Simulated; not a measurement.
# CHAlP (doublet): relaxing a cheap start

Where does this start of CHAlP (doublet) end when it is relaxed?

The runs use an electronic-structure code, Gaussian basis; UKS PBE0/def2-TZVP.

### Step 1. Starting geometry

4 atoms, charge 0, spin multiplicity 2.

Atoms are counted from 1 here; the program's logs count them from 0.

Bond lengths: Al1–C3 1.936 Å, Al1–H4 1.624 Å, P2–C3 1.601 Å. Angles: C3–Al1–H4 175.9°, Al1–C3–P2 136.0°.

The start was built by rule and, where that kept it together, relaxed with GFN2-xTB. Sticks and bond lists go by distance. 

### Step 2. The run

Input file in.yaml:

```yaml
crystal:
  periodic: [false, false, false]
  atoms:
    - {symbol: Al, position_ang: [-1.683438, -0.363616, -0.017845]}
    - {symbol: P, position_ang: [1.477625, 0.517274, 0.019093]}
    - {symbol: C, position_ang: [0.247296, -0.506396, -0.007071]}
    - {symbol: H, position_ang: [-3.289931, -0.127829, -0.024784]}
basis:
  gaussian: {orbitals: def2-TZVP}
magnetization: {spin_polarized: true, initial_magnetization: 1}
hamiltonian: {xc: pbe0}
relax: {f_tol: 0.004, max_steps: 80}
```

The run is started by

```
dft run in.yaml --threads 1 --pin off --events-out ev --progress --plain --max-ram 2176MiB
```

Log:

```text
Functional definition: PBE0
  name "PBE0"
  cite "Adamo & Barone, J. Chem. Phys. 110, 6158 (1999) doi:10.1063/1.478522"
  cite "Perdew, Burke & Ernzerhof, Phys. Rev. Lett. 77, 3865 (1996) doi:10.1103/PhysRevLett.77.3865"
  parent pbe
  parameter a = 0.25
  parameter kappa = 0.804
  parameter beta = 0.06672455060314922
  exchange = (1 - a)*pbe_x(kappa = kappa, mu = beta*pi^2/3) + a*exact_x
  correlation = pbe_c(beta = beta)
785 factors; their error is unknown
mean field evaluation 1: about -16916.9459 eV, gradient 4.5e1 eV
mean field evaluation 2: about -16859.3347 eV, gradient 8.5e1 eV
mean field evaluation 4: about -16925.0967 eV, gradient 1.8e1 eV
mean field evaluation 8: about -16927.7410 eV, gradient 1.9e-1 eV
mean field evaluation 16: about -16927.7685 eV, gradient 8.6e-3 eV
mean field evaluation 32: about -16927.8743 eV, gradient 5.2e-1 eV
mean field evaluation 64: about -16927.4127 eV, gradient 3.7e0 eV
mean field -16927.90515302 eV, -622.0890402274 hartree, gradient 8.4e-6 eV, S^2 0.776796; 7 other end points of the search recorded, 0 dependent functions left out
the calculation of the forces begins
reference -16927.90518129 eV, -622.0890412661 hartree; 18, 17 occupied and 93, 94 virtual orbitals, 785 factors
relax step   1: F+E_penalty+E_count = -16927.90515302 eV  Δ(F+E_penalty+E_count) = +0.000e0 eV  max|allowed force component| = 1.647e0 eV/Å  Δτ_max = 0.0000 Å  (210 SCF iters, accepted)
these checks for a lower state are left out or cut short: starts, cluster_reference, orbital_swaps, neighbouring_geometries, increment
785 factors; their error is unknown
mean field -16928.11966453 eV, -622.0969233799 hartree, gradient 3.6e-6 eV, S^2 0.774463; 0 other end points of the search recorded, 0 dependent functions left out
the calculation of the forces begins
reference -16928.11969284 eV, -622.0969244204 hartree; 18, 17 occupied and 93, 94 virtual orbitals, 785 factors
relax step   2: F+E_penalty+E_count = -16928.11966453 eV  Δ(F+E_penalty+E_count) = -2.145e-1 eV  max|allowed force component| = 9.258e-1 eV/Å  Δτ_max = 0.0924 Å  (56 SCF iters, accepted)
these checks for a lower state are left out or cut short: starts, cluster_reference, orbital_swaps, neighbouring_geometries, increment
785 factors; their error is unknown
mean field evaluation 96: about -16928.1885 eV, gradient 6.4e-6 eV
mean field -16928.18848713 eV, -622.0994525636 hartree, gradient 6.4e-6 eV, S^2 0.772927; 0 other end points of the search recorded, 0 dependent functions left out
the calculation of the forces begins
reference -16928.18851550 eV, -622.0994536064 hartree; 18, 17 occupied and 93, 94 virtual orbitals, 785 factors
relax step   3: F+E_penalty+E_count = -16928.18848713 eV  Δ(F+E_penalty+E_count) = -6.882e-2 eV  max|allowed force component| = 6.466e-1 eV/Å  Δτ_max = 0.0879 Å  (56 SCF iters, accepted)
these checks for a lower state are left out or cut short: starts, cluster_reference, orbital_swaps, neighbouring_geometries, increment
785 factors; their error is unknown
mean field -16928.27576649 eV, -622.1026600211 hartree, gradient 4.2e-6 eV, S^2 0.772215; 0 other end points of the search recorded, 0 dependent functions left out
the calculation of the forces begins
reference -16928.27579459 eV, -622.1026610538 hartree; 18, 17 occupied and 93, 94 virtual orbitals, 785 factors
relax step   4: F+E_penalty+E_count = -16928.27576649 eV  Δ(F+E_penalty+E_count) = -8.728e-2 eV  max|allowed force component| = 6.581e-1 eV/Å  Δτ_max = 0.1999 Å  (62 SCF iters, accepted)
these checks for a lower state are left out or cut short: starts, cluster_reference, orbital_swaps, neighbouring_geometries, increment
785 factors; their error is unknown
mean field evaluation 128: about -16927.9218 eV, gradient 5.1e-2 eV
mean field -16927.92840351 eV, -622.0898946670 hartree, gradient 2.2e-9 eV, S^2 0.788829; 1 other end points of the search recorded, 0 dependent functions left out
the calculation of the forces begins
reference -16927.92843129 eV, -622.0898956880 hartree; 18, 17 occupied and 93, 94 virtual orbitals, 785 factors
relax step   5: F+E_penalty+E_count = -16927.92840351 eV  Δ(F+E_penalty+E_count) = +3.474e-1 eV  max|allowed force component| = 4.725e0 eV/Å  Δτ_max = 0.1984 Å  (258 SCF iters, rejected (line search))
these checks for a lower state are left out or cut short: starts, cluster_reference, orbital_swaps, neighbouring_geometries, increment
785 factors; their error is unknown
mean field evaluation 160: about -16928.2305 eV, gradient 2.9e-5 eV
mean field -16928.23045345 eV, -622.1009947976 hartree, gradient 9.4e-10 eV, S^2 0.777417; 0 other end points of the search recorded, 0 dependent functions left out
the calculation of the forces begins
reference -16928.23048133 eV, -622.1009958222 hartree; 18, 17 occupied and 93, 94 virtual orbitals, 785 factors
relax step   6: F+E_penalty+E_count = -16928.23045345 eV  Δ(F+E_penalty+E_count) = +4.531e-2 eV  max|allowed force component| = 2.297e0 eV/Å  Δτ_max = 0.0992 Å  (122 SCF iters, rejected (line search))
these checks for a lower state are left out or cut short: starts, cluster_reference, orbital_swaps, neighbouring_geometries, increment
785 factors; their error is unknown
mean field -16928.29315970 eV, -622.1032992099 hartree, gradient 8.4e-6 eV, S^2 0.773163; 0 other end points of the search recorded, 0 dependent functions left out
the calculation of the forces begins
reference -16928.29318771 eV, -622.1033002391 hartree; 18, 17 occupied and 93, 94 virtual orbitals, 785 factors
relax step   7: F+E_penalty+E_count = -16928.29315970 eV  Δ(F+E_penalty+E_count) = -1.739e-2 eV  max|allowed force component| = 1.030e-1 eV/Å  Δτ_max = 0.0482 Å  (57 SCF iters, accepted)
these checks for a lower state are left out or cut short: starts, cluster_reference, orbital_swaps, neighbouring_geometries, increment
785 factors; their error is unknown
mean field evaluation 192: about -16928.3040 eV, gradient 1.1e-5 eV
mean field -16928.30404174 eV, -622.1036991175 hartree, gradient 3.7e-11 eV, S^2 0.773350; 0 other end points of the search recorded, 0 dependent functions left out
the calculation of the forces begins
reference -16928.30406957 eV, -622.1037001403 hartree; 18, 17 occupied and 93, 94 virtual orbitals, 785 factors
relax step   8: F+E_penalty+E_count = -16928.30404174 eV  Δ(F+E_penalty+E_count) = -1.088e-2 eV  max|allowed force component| = 6.930e-2 eV/Å  Δτ_max = 0.0998 Å  (127 SCF iters, accepted)
these checks for a lower state are left out or cut short: starts, cluster_reference, orbital_swaps, neighbouring_geometries, increment
785 factors; their error is unknown
mean field -16928.30423875 eV, -622.1037063574 hartree, gradient 1.5e-10 eV, S^2 0.773294; 0 other end points of the search recorded, 0 dependent functions left out
the calculation of the forces begins
reference -16928.30426658 eV, -622.1037073802 hartree; 18, 17 occupied and 93, 94 virtual orbitals, 785 factors
relax step   9: F+E_penalty+E_count = -16928.30423875 eV  Δ(F+E_penalty+E_count) = -1.970e-4 eV  max|allowed force component| = 3.527e-3 eV/Å  Δτ_max = 0.0100 Å  (162 SCF iters, accepted)
785 factors; their error is unknown
mean field evaluation 224: about -16928.2740 eV, gradient 5.4e-1 eV
mean field evaluation 256: about -16928.3042 eV, gradient 2.0e-4 eV
mean field -16928.30423875 eV, -622.1037063574 hartree, gradient 1.6e-10 eV, S^2 0.773294; 6 other end points of the search recorded, 0 dependent functions left out
the calculation of the forces begins
reference -16928.30426658 eV, -622.1037073802 hartree; 18, 17 occupied and 93, 94 virtual orbitals, 785 factors
Total energy: -16928.30426658 eV, -622.1037073802 hartree
Atom 0 at    -1.716763    -0.222409    -0.015629 Å, force     0.003527     0.001146     0.000044 eV/Å
Atom 1 at     1.649552     0.156755     0.014031 Å, force    -0.000137    -0.000955    -0.000017 eV/Å
Atom 2 at     0.085092    -0.021170     0.000217 Å, force    -0.001366     0.000877     0.000006 eV/Å
Atom 3 at    -3.266329    -0.393743    -0.029226 Å, force    -0.002023    -0.001068    -0.000032 eV/Å
Dipole moment:    -0.481160    -0.054090    -0.004238 e Å
```

It took 3.4 min on 1 thread of Arm Neoverse V1, shared host; peak memory 0.31 GiB.

Step by step: (the energy doesn't fall at every step)

```csv
step,energy from step 1 (eV),largest force component (eV/Å)
1,0.0000,1.6472
2,-0.2145,0.9258
3,-0.2833,0.6466
4,-0.3706,0.6581
5,-0.0233,4.7253
6,-0.3253,2.2973
7,-0.3880,0.1030
8,-0.3989,0.0693
9,-0.3991,0.0035
```

Close pairs (by a distance rule), those that changed most:

```csv
bond,before (Å),after (Å),change (Å)
Al1–C3,1.936,1.813,-0.123
Al1–H4,1.624,1.559,-0.065
P2–C3,1.601,1.575,-0.026
```

Mulliken charges at the end point, from the report:

```csv
atom,value (e)
Al1,0.25
P2,-0.05
C3,-0.20
H4,0.00
```

At the end: Bond lengths: Al1–C3 1.813 Å, Al1–H4 1.559 Å, P2–C3 1.575 Å. Angles: C3–Al1–H4 179.9°, Al1–C3–P2 179.9°.

### Step 3. Results

| quantity | value |
| --- | --- |
| steps | 9 |
| energy gained | 0.399 eV |
| shift from the start (rms) | 0.358 Å |
| total energy | -16928.3043 eV |
| dipole moment | 2.33 D |
| ⟨S²⟩ | 0.773 |

What this shows: The bonds of the start are those of the end. Al1–C3 went from 1.936 to 1.813 Å. No vibrations were run, so this is a stationary point, not a proven minimum, and this spin need not be the ground state's.
